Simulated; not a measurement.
# B2H (doublet): one geometry, many settings

What do other methods and options give for B2H (doublet) at this geometry, and how long do they take?

Computed with an electronic-structure code, Gaussian basis. Level: the settings change from run to run.

17 further runs of the same task are left out: 1 for a mislabelled method, 5 that didn't finish, 11 set aside as unsound or not needed.

## 1. The system

The geometry is a PBE0/def2-TZVP stationary point (not a proven minimum).

3 atoms, charge 0, spin multiplicity 2.

Atoms are counted from 1 here; the program's logs count them from 0.

Bond lengths: B1–B2 1.523 Å, B1–H3 1.177 Å. Angles: B2–B1–H3 180.0°.

## 2. HF/cc-pVDZ

File in.yaml:

```yaml
crystal:
  periodic: [false, false, false]
  atoms:
    - {symbol: B, position_ang: [0.000000, 0.000000, 0.115089]}
    - {symbol: B, position_ang: [0.000000, 0.000000, -1.407623]}
    - {symbol: H, position_ang: [0.000000, 0.000000, 1.292533]}
basis:
  gaussian: {orbitals: cc-pVDZ}
magnetization: {spin_polarized: false, initial_magnetization: 1}
hamiltonian: {xc: hf}
accuracy: high
output: {orbitals: {seedname: orbitals}}
```

The run is started by

```sh
dft run in.yaml --threads 1 --pin off --events-out ev --progress --plain --max-ram 2393MiB
```

What it wrote:

```text
Functional definition: HF
  name "HF"
  cite "Fock, Z. Phys. 61, 126 (1930) doi:10.1007/BF01340294"
  parent pbe
  exchange = exact_x
  correlation = 0
630 factors; integrals over basis functions are off by at most 2.8e-9 eV
mean field evaluation 1: about -1352.0121 eV, gradient 1.1e1 eV
mean field evaluation 2: about -1352.0127 eV, gradient 1.1e1 eV
mean field evaluation 4: about -1352.8374 eV, gradient 1.0e0 eV
mean field evaluation 8: about -1352.8542 eV, gradient 2.2e-4 eV
mean field evaluation 16: about -1352.3505 eV, gradient 5.4e0 eV
mean field evaluation 32: about -1353.1727 eV, gradient 1.1e-8 eV
mean field evaluation 64: about -1351.1309 eV, gradient 2.7e0 eV
mean field evaluation 96: about -1352.8423 eV, gradient 3.6e-1 eV
mean field -1353.17272834 eV, -49.7281805530 hartree, gradient 1.1e-8 eV, S^2 0.750000; 2 other end points of the search recorded, 0 dependent functions left out
reference -1353.17272834 eV, -49.7281805530 hartree; 6, 5 occupied and 27, 28 virtual orbitals, 630 factors
Total energy: -1353.17272834 eV, -49.7281805530 hartree
```

It took 0.33 s on 1 thread of Arm Neoverse V2, shared host.

## 3. BCCD on UHF/def2-SVPD

File in.yaml:

```yaml
crystal:
  periodic: [false, false, false]
  atoms:
    - {symbol: B, position_ang: [0.000000, 0.000000, 0.115089]}
    - {symbol: B, position_ang: [0.000000, 0.000000, -1.407623]}
    - {symbol: H, position_ang: [0.000000, 0.000000, 1.292533]}
basis:
  gaussian: {orbitals: def2-SVPD}
magnetization: {spin_polarized: true, initial_magnetization: 1}
correlation: {method: bccd, electrons: all}
```

Launched as before.

What it wrote:

```text
Functional definition: HF
  name "HF"
  cite "Fock, Z. Phys. 61, 126 (1930) doi:10.1007/BF01340294"
  parent pbe
  exchange = exact_x
  correlation = 0
479 factors; integrals over basis functions are off by at most 1.3e-3 eV
mean field evaluation 1: about -1350.7443 eV, gradient 8.6e0 eV
mean field evaluation 2: about -1350.7448 eV, gradient 8.6e0 eV
mean field evaluation 4: about -1351.6497 eV, gradient 9.3e-1 eV
mean field evaluation 8: about -1351.6783 eV, gradient 1.8e-3 eV
mean field evaluation 16: about -1352.5963 eV, gradient 1.8e0 eV
mean field evaluation 32: about -1352.3673 eV, gradient 1.3e0 eV
mean field evaluation 64: about -1352.1877 eV, gradient 3.6e-6 eV
mean field evaluation 96: about -1349.3466 eV, gradient 6.2e0 eV
mean field evaluation 128: about -1352.9321 eV, gradient 2.6e-2 eV
mean field evaluation 160: about -1352.9319 eV, gradient 2.1e-6 eV
mean field evaluation 192: about -1352.1880 eV, gradient 2.1e-2 eV
mean field evaluation 224: about -1353.0605 eV, gradient 2.3e-1 eV
mean field evaluation 256: about -1351.6783 eV, gradient 4.5e-4 eV
mean field evaluation 288: about -1352.9317 eV, gradient 6.5e-2 eV
mean field evaluation 320: about -1350.0602 eV, gradient 3.0e-1 eV
mean field evaluation 352: about -1350.1580 eV, gradient 1.4e0 eV
mean field evaluation 384: about -1352.1877 eV, gradient 1.6e-2 eV
mean field evaluation 416: about -1351.6783 eV, gradient 3.2e-2 eV
mean field evaluation 448: about -1350.1662 eV, gradient 1.4e0 eV
mean field evaluation 480: about -1350.0164 eV, gradient 4.6e-1 eV
mean field evaluation 512: about -1350.2707 eV, gradient 1.0e-3 eV
mean field evaluation 544: about -1353.0148 eV, gradient 7.8e-1 eV
mean field evaluation 576: about -1351.7078 eV, gradient 3.8e0 eV
mean field evaluation 608: about -1350.0761 eV, gradient 8.9e-1 eV
mean field evaluation 640: about -1350.0760 eV, gradient 2.3e-1 eV
mean field evaluation 672: about -1350.0750 eV, gradient 2.4e-1 eV
mean field evaluation 704: about -1350.1652 eV, gradient 1.4e0 eV
mean field evaluation 736: about -1350.0331 eV, gradient 3.5e-1 eV
mean field evaluation 768: about -1350.2707 eV, gradient 1.9e-6 eV
mean field -1353.06313041 eV, -49.7241529036 hartree, gradient 1.4e-6 eV, S^2 1.761057; 17 other end points of the search recorded, 0 dependent functions left out
determinant -1353.06313041 eV, -49.7241529036 hartree, with singles and doubles -1356.87771972 eV, -49.8643364751 hartree
determinant -1352.93186090 eV, -49.7193288380 hartree, with singles and doubles -1356.84737906 eV, -49.8632214762 hartree
determinant -1352.18771111 eV, -49.6919818376 hartree, with singles and doubles -1356.23813550 eV, -49.8408321884 hartree
determinant -1351.67831783 eV, -49.6732619796 hartree, with singles and doubles -1355.90116170 eV, -49.8284486297 hartree
determinant -1350.27066124 eV, -49.6215315543 hartree, with singles and doubles -1354.89758966 eV, -49.7915680373 hartree
determinant -1353.06313041 eV, -49.7241529036 hartree, with singles and doubles -1356.92271954 eV, -49.8659901879 hartree
determinant -1352.93186090 eV, -49.7193288380 hartree, with singles and doubles -1356.90425584 eV, -49.8653116592 hartree
reference -1353.06313041 eV, -49.7241529036 hartree; 6, 5 occupied and 42, 43 virtual orbitals, 479 factors
second order -2.94435037 eV of doubles, -0.00000000 eV of singles
cycle   1  -3.86405100 eV  change   -4.5e-3 eV  update   7.8e-3
cycle   2  -3.86047168 eV  change    3.6e-3 eV  update   4.6e-3
cycle   3  -3.86077597 eV  change   -3.0e-4 eV  update   2.9e-3
cycle   4  -3.86272745 eV  change   -2.0e-3 eV  update   1.3e-3
cycle   5  -3.86345987 eV  change   -7.3e-4 eV  update   6.4e-4
cycle   6  -3.86409911 eV  change   -6.4e-4 eV  update   4.7e-4
cycle   7  -3.86492842 eV  change   -8.3e-4 eV  update   3.5e-4
cycle   8  -3.86541369 eV  change   -4.9e-4 eV  update   2.1e-4
cycle   9  -3.86565664 eV  change   -2.4e-4 eV  update   1.3e-4
cycle  10  -3.86580307 eV  change   -1.5e-4 eV  update   8.0e-5
cycle  11  -3.86588490 eV  change   -8.2e-5 eV  update   5.0e-5
cycle  12  -3.86594505 eV  change   -6.0e-5 eV  update   3.5e-5
cycle  13  -3.86598848 eV  change   -4.3e-5 eV  update   2.5e-5
cycle  14  -3.86601983 eV  change   -3.1e-5 eV  update   1.5e-5
cycle  15  -3.86602945 eV  change   -9.6e-6 eV  update   6.6e-6
WARN: the results are in doubt because among natural orbitals the method converges to other amplitudes
Total energy: -1356.92915986 eV, -49.8662268653 hartree
In doubt: among natural orbitals the method converges to other amplitudes
```

Wall time 8.5 s (1 thread of Arm Neoverse V2, shared host).

From the report: ⟨S²⟩ of the determinant 1.761 (pure doublet: 0.75); correlation -3.8660 eV; largest double amplitude 0.21. The determinant is far from a pure spin state, so its energy mixes those of several spin states (harmless only where they are near-degenerate, as at dissociation). The program marks this result as in doubt; its last lines say why.

## 4. MRCISD+Q(relaxed)(3,8)/6-31G

File in.yaml:

```yaml
crystal:
  periodic: [false, false, false]
  atoms:
    - {symbol: B, position_ang: [0.000000, 0.000000, 0.115089]}
    - {symbol: B, position_ang: [0.000000, 0.000000, -1.407623]}
    - {symbol: H, position_ang: [0.000000, 0.000000, 1.292533]}
basis:
  gaussian: {orbitals: 6-31G}
magnetization: {spin_polarized: false, initial_magnetization: 1}
correlation: {method: fic_mrcisd_q_relaxed, electrons: outside_noble_gas, active_space: {window: {electrons: 3, orbitals: 8}}}
```

Launched as before.

What it wrote:

```text
Functional definition: HF
  name "HF"
  cite "Fock, Z. Phys. 61, 126 (1930) doi:10.1007/BF01340294"
  parent pbe
  exchange = exact_x
  correlation = 0
284 factors; integrals over basis functions are off by at most 2.3e-4 eV
mean field evaluation 1: about -1351.2864 eV, gradient 1.1e1 eV
mean field evaluation 2: about -1351.2883 eV, gradient 1.1e1 eV
mean field evaluation 4: about -1352.0998 eV, gradient 1.2e0 eV
mean field evaluation 8: about -1352.1251 eV, gradient 8.8e-5 eV
mean field evaluation 16: about -1350.6163 eV, gradient 8.4e-2 eV
mean field evaluation 32: about -1350.3272 eV, gradient 6.5e0 eV
mean field evaluation 64: about -1352.1251 eV, gradient 1.8e-6 eV
mean field evaluation 96: about -1352.5798 eV, gradient 1.0e-1 eV
mean field -1352.57990609 eV, -49.7063947371 hartree, gradient 1.9e-6 eV, S^2 0.750000; 7 other end points of the search recorded, 0 dependent functions left out
reference -1352.57990609 eV, -49.7063947371 hartree; 6, 5 occupied and 14, 15 virtual orbitals, 284 factors
state -1353.80507326 eV, -49.7514188004 hartree
contracted CI cycle   1: correlation -0.00000000 eV, -0.0000000000 hartree, residual 9.16e0 eV
contracted CI cycle   2: correlation -1.70318653 eV, -0.0625909505 hartree, residual 1.73e0 eV
contracted CI cycle   3: correlation -1.77080792 eV, -0.0650759909 hartree, residual 6.58e-1 eV
contracted CI cycle   4: correlation -1.78271411 eV, -0.0655135353 hartree, residual 2.31e-1 eV
contracted CI cycle   5: correlation -1.78426923 eV, -0.0655706849 hartree, residual 9.17e-2 eV
contracted CI cycle   6: correlation -1.78448880 eV, -0.0655787539 hartree, residual 3.93e-2 eV
contracted CI cycle   7: correlation -1.78452889 eV, -0.0655802272 hartree, residual 1.32e-2 eV
contracted CI cycle   8: correlation -1.78453318 eV, -0.0655803849 hartree, residual 3.75e-3 eV
contracted CI cycle   9: correlation -1.78453353 eV, -0.0655803975 hartree, residual 1.19e-3 eV
contracted CI cycle   1: correlation -0.00000000 eV, -0.0000000000 hartree, residual 9.16e0 eV
contracted CI cycle   2: correlation -1.70318653 eV, -0.0625909505 hartree, residual 1.73e0 eV
contracted CI cycle   3: correlation -1.77041440 eV, -0.0650615292 hartree, residual 6.67e-1 eV
contracted CI cycle   4: correlation -1.78267599 eV, -0.0655121341 hartree, residual 2.34e-1 eV
contracted CI cycle   5: correlation -1.78427304 eV, -0.0655708248 hartree, residual 9.10e-2 eV
contracted CI cycle   6: correlation -1.78449028 eV, -0.0655788082 hartree, residual 3.85e-2 eV
contracted CI cycle   7: correlation -1.78452812 eV, -0.0655801990 hartree, residual 1.41e-2 eV
contracted CI cycle   8: correlation -1.78453310 eV, -0.0655803819 hartree, residual 4.12e-3 eV
contracted CI cycle   9: correlation -1.78453352 eV, -0.0655803972 hartree, residual 1.33e-3 eV
contracted CI cycle  10: correlation -1.78453356 eV, -0.0655803988 hartree, residual 4.09e-4 eV
state -1353.80507326 eV, -49.7514188004 hartree; corrected -1355.67410073 eV, -49.8201042930 hartree
state -1353.79947316 eV, -49.7512130005 hartree
contracted CI cycle   1: correlation -0.00000000 eV, -0.0000000000 hartree, residual 9.18e0 eV
contracted CI cycle   2: correlation -1.69100046 eV, -0.0621431208 hartree, residual 1.97e0 eV
contracted CI cycle   3: correlation -1.77520644 eV, -0.0652376334 hartree, residual 7.06e-1 eV
contracted CI cycle   4: correlation -1.78824220 eV, -0.0657166886 hartree, residual 2.61e-1 eV
contracted CI cycle   5: correlation -1.79012439 eV, -0.0657858580 hartree, residual 1.10e-1 eV
contracted CI cycle   6: correlation -1.79043521 eV, -0.0657972803 hartree, residual 4.89e-2 eV
contracted CI cycle   7: correlation -1.79050179 eV, -0.0657997271 hartree, residual 1.80e-2 eV
contracted CI cycle   8: correlation -1.79051381 eV, -0.0658001690 hartree, residual 1.02e-2 eV
contracted CI cycle   9: correlation -1.79051949 eV, -0.0658003777 hartree, residual 9.16e-3 eV
contracted CI cycle  10: correlation -1.79052188 eV, -0.0658004653 hartree, residual 5.07e-3 eV
contracted CI cycle  11: correlation -1.79052266 eV, -0.0658004941 hartree, residual 2.24e-3 eV
contracted CI cycle  12: correlation -1.79052278 eV, -0.0658004984 hartree, residual 8.46e-4 eV
state -1353.79947316 eV, -49.7512130005 hartree; corrected -1355.67489481 eV, -49.8201334750 hartree
state -1353.79947316 eV, -49.7512130005 hartree; corrected -1355.67489481 eV, -49.8201334750 hartree
WARN: the results are in doubt because another end's mean lies 0.006 eV lower, and its corrected mean 0.001 eV higher
Total energy: -1355.67489481 eV, -49.8201334750 hartree
In doubt: another end's mean lies 0.006 eV lower, and its corrected mean 0.001 eV higher
```

It took 4.9 s on 1 thread of Arm Neoverse V2, shared host; peak memory 0.28 GiB.

From the report: 224 determinants; active occupations 1.08, 1.00, 0.82, 0.06, 0.04, 0.00, 0.00, 0.00. Mind the lines of doubt at the end of the log.

## 5. CCSD(T) on ROHF/6-31G

File in.yaml:

```yaml
crystal:
  periodic: [false, false, false]
  atoms:
    - {symbol: B, position_ang: [0.000000, 0.000000, 0.115089]}
    - {symbol: B, position_ang: [0.000000, 0.000000, -1.407623]}
    - {symbol: H, position_ang: [0.000000, 0.000000, 1.292533]}
basis:
  gaussian: {orbitals: 6-31G, fitting: {mean_field: def2-universal-jkfit}}
magnetization: {spin_polarized: false, initial_magnetization: 1}
correlation: {method: ccsd_t, electrons: all}
output: {forces: true}
```

The command is unchanged.

What it wrote:

```text
Functional definition: HF
  name "HF"
  cite "Fock, Z. Phys. 61, 126 (1930) doi:10.1007/BF01340294"
  parent pbe
  exchange = exact_x
  correlation = 0
168 factors; integrals over basis functions are off by at most 3.4e-2 eV
mean field evaluation 1: about -1351.2897 eV, gradient 1.1e1 eV
mean field evaluation 2: about -1351.9989 eV, gradient 3.7e0 eV
mean field evaluation 4: about -1352.1230 eV, gradient 4.2e-1 eV
mean field evaluation 8: about -1351.2897 eV, gradient 1.1e1 eV
mean field evaluation 16: about -1350.6159 eV, gradient 3.4e-3 eV
mean field evaluation 32: about -1352.5803 eV, gradient 2.2e-5 eV
mean field evaluation 64: about -1351.8017 eV, gradient 5.6e0 eV
mean field evaluation 96: about -1352.1252 eV, gradient 1.9e-4 eV
mean field evaluation 128: about -1351.9989 eV, gradient 3.7e0 eV
mean field evaluation 160: about -1350.1604 eV, gradient 8.5e0 eV
mean field evaluation 192: about -1350.5942 eV, gradient 1.3e0 eV
mean field evaluation 224: about -1344.2593 eV, gradient 9.1e-4 eV
mean field -1352.58027137 eV, -49.7064081609 hartree, gradient 2.0e-6 eV, S^2 0.750000; 7 other end points of the search recorded, 0 dependent functions left out
mean field evaluation 256: about -1351.3033 eV, gradient 8.0e0 eV
mean field evaluation 288: about -1352.6019 eV, gradient 3.3e0 eV
mean field evaluation 320: about -1353.5475 eV, gradient 1.3e0 eV
mean field evaluation 352: about -1352.8491 eV, gradient 2.3e-1 eV
mean field evaluation 384: about -1352.1213 eV, gradient 6.0e-1 eV
determinant -1352.58027137 eV, -49.7064081609 hartree, with singles and doubles -1355.50394658 eV, -49.8138512433 hartree
determinant -1352.12518007 eV, -49.6896838643 hartree, with singles and doubles -1354.90338221 eV, -49.7917809097 hartree
determinant -1350.61591556 eV, -49.6342194163 hartree, with singles and doubles -1354.17627970 eV, -49.7650603854 hartree
unrestricted determinant -1353.57892022 eV, -49.7431078295 hartree, S^2 1.7521
reference -1352.58027137 eV, -49.7064081609 hartree; 6, 5 occupied and 14, 15 virtual orbitals, 168 factors
second order -2.12439567 eV of doubles, -0.02679399 eV of singles
cycle   1  -2.92393889 eV  change   -2.6e-4 eV  update   4.2e-3
cycle   2  -2.92614449 eV  change   -2.2e-3 eV  update   3.8e-3
cycle   3  -2.92804065 eV  change   -1.9e-3 eV  update   2.5e-3
cycle   4  -2.92963676 eV  change   -1.6e-3 eV  update   1.7e-3
cycle   5  -2.93143912 eV  change   -1.8e-3 eV  update   1.1e-3
cycle   6  -2.93210793 eV  change   -6.7e-4 eV  update   5.7e-4
cycle   7  -2.93165563 eV  change    4.5e-4 eV  update   3.0e-4
cycle   8  -2.93109503 eV  change    5.6e-4 eV  update   1.2e-4
cycle   9  -2.93106295 eV  change    3.2e-5 eV  update   3.5e-5
cycle  10  -2.93107725 eV  change   -1.4e-5 eV  update   1.1e-5
cycle  11  -2.93108134 eV  change   -4.1e-6 eV  update   3.6e-6
cycle  12  -2.93108194 eV  change   -6.0e-7 eV  update   1.5e-6
cycle  13  -2.93108149 eV  change    4.5e-7 eV  update   7.2e-7
cycle  14  -2.93108124 eV  change    2.5e-7 eV  update   3.1e-7
perturbative correction -0.08856335 eV, -0.0032546430 hartree
the calculation of the forces begins
Total energy: -1355.59991596 eV, -49.8173780527 hartree
Atom 0 at     0.000000     0.000000     0.115089 Å, force    -0.000000     0.000000     1.386257 eV/Å
Atom 1 at     0.000000     0.000000    -1.407623 Å, force     0.000000    -0.000000    -1.676219 eV/Å
Atom 2 at     0.000000     0.000000     1.292533 Å, force    -0.000000    -0.000000     0.289963 eV/Å
Dipole moment:     0.000000     0.000000     0.064923 e Å
```

Wall time 0.99 s (1 thread of Arm Neoverse V2, shared host).

From the report: correlation -3.0196 eV; T1 0.023; largest double amplitude 0.17.

## 6. CCSD on ROHF/6-31G

Changes to in.yaml since step 5:

```diff
@@ -7,5 +7,6 @@
 basis:
-  gaussian: {orbitals: 6-31G, fitting: {mean_field: def2-universal-jkfit}}
+  gaussian: {orbitals: 6-31G}
 magnetization: {spin_polarized: false, initial_magnetization: 1}
-correlation: {method: ccsd_t, electrons: all}
+correlation: {method: ccsd, electrons: all}
+scf: {lower_state_search: light}
 output: {forces: true}
```

Launched as before.

What it wrote:

```text
Functional definition: HF
  name "HF"
  cite "Fock, Z. Phys. 61, 126 (1930) doi:10.1007/BF01340294"
  parent pbe
  exchange = exact_x
  correlation = 0
284 factors; integrals over basis functions are off by at most 2.3e-4 eV
mean field evaluation 1: about -1351.2864 eV, gradient 1.1e1 eV
mean field evaluation 2: about -1351.2883 eV, gradient 1.1e1 eV
mean field evaluation 4: about -1352.0998 eV, gradient 1.2e0 eV
mean field evaluation 8: about -1352.1251 eV, gradient 8.8e-5 eV
mean field evaluation 16: about -1352.1221 eV, gradient 8.8e-2 eV
mean field evaluation 32: about -1350.6163 eV, gradient 9.0e-2 eV
mean field evaluation 64: about -1350.8602 eV, gradient 1.5e1 eV
mean field evaluation 96: about -1351.7908 eV, gradient 5.5e0 eV
mean field evaluation 128: about -1352.1184 eV, gradient 9.7e-1 eV
mean field evaluation 160: about -1350.6164 eV, gradient 3.0e-3 eV
mean field evaluation 192: about -1352.5799 eV, gradient 3.2e-4 eV
mean field evaluation 224: about -1350.6164 eV, gradient 9.9e-4 eV
mean field evaluation 256: about -1352.5799 eV, gradient 3.8e-4 eV
mean field evaluation 288: about -1343.9932 eV, gradient 4.1e0 eV
mean field -1352.57990609 eV, -49.7063947371 hartree, gradient 1.9e-6 eV, S^2 0.750000; 7 other end points of the search recorded, 0 dependent functions left out
mean field evaluation 320: about -1353.2473 eV, gradient 1.5e0 eV
mean field evaluation 352: about -1352.1620 eV, gradient 1.3e-6 eV
mean field evaluation 384: about -1351.6815 eV, gradient 8.3e0 eV
mean field evaluation 416: about -1352.1587 eV, gradient 1.4e-1 eV
mean field evaluation 448: about -1352.8524 eV, gradient 9.1e-5 eV
mean field evaluation 480: about -1353.4392 eV, gradient 5.1e-2 eV
mean field evaluation 512: about -1352.5799 eV, gradient 1.6e-5 eV
determinant -1352.57990609 eV, -49.7063947371 hartree, with singles and doubles -1355.50371145 eV, -49.8138426023 hartree
determinant -1352.12513157 eV, -49.6896820820 hartree, with singles and doubles -1354.90330227 eV, -49.7917779720 hartree
determinant -1350.61636721 eV, -49.6342360142 hartree, with singles and doubles -1354.17658943 eV, -49.7650717676 hartree
unrestricted determinant -1353.57911357 eV, -49.7431149348 hartree, S^2 1.7521
reference -1352.57990609 eV, -49.7063947371 hartree; 6, 5 occupied and 14, 15 virtual orbitals, 284 factors
second order -2.12500908 eV of doubles, -0.02679775 eV of singles
cycle   1  -2.92406796 eV  change   -2.6e-4 eV  update   4.2e-3
cycle   2  -2.92627815 eV  change   -2.2e-3 eV  update   3.8e-3
cycle   3  -2.92818092 eV  change   -1.9e-3 eV  update   2.5e-3
cycle   4  -2.92978519 eV  change   -1.6e-3 eV  update   1.7e-3
cycle   5  -2.93158995 eV  change   -1.8e-3 eV  update   1.1e-3
cycle   6  -2.93226108 eV  change   -6.7e-4 eV  update   5.7e-4
cycle   7  -2.93180854 eV  change    4.5e-4 eV  update   3.0e-4
cycle   8  -2.93124647 eV  change    5.6e-4 eV  update   1.2e-4
cycle   9  -2.93121579 eV  change    3.1e-5 eV  update   3.5e-5
cycle  10  -2.93122941 eV  change   -1.4e-5 eV  update   1.1e-5
cycle  11  -2.93123344 eV  change   -4.0e-6 eV  update   3.6e-6
cycle  12  -2.93123409 eV  change   -6.5e-7 eV  update   1.5e-6
cycle  13  -2.93123393 eV  change    1.6e-7 eV  update   7.0e-7
cycle  14  -2.93123388 eV  change    4.7e-8 eV  update   3.0e-7
the calculation of the forces begins
Total energy: -1355.51113997 eV, -49.8141155954 hartree
Atom 0 at     0.000000     0.000000     0.115089 Å, force     0.000000    -0.000000     1.322979 eV/Å
Atom 1 at     0.000000     0.000000    -1.407623 Å, force    -0.000000    -0.000000    -1.587856 eV/Å
Atom 2 at     0.000000     0.000000     1.292533 Å, force     0.000000     0.000000     0.264878 eV/Å
Dipole moment:    -0.000000    -0.000000     0.065499 e Å
```

Wall time 1.1 s (1 thread of Arm Neoverse V2, shared host).

From the report: correlation -2.9312 eV; T1 0.023; largest double amplitude 0.17.

(Continued in part 2 of 2.)
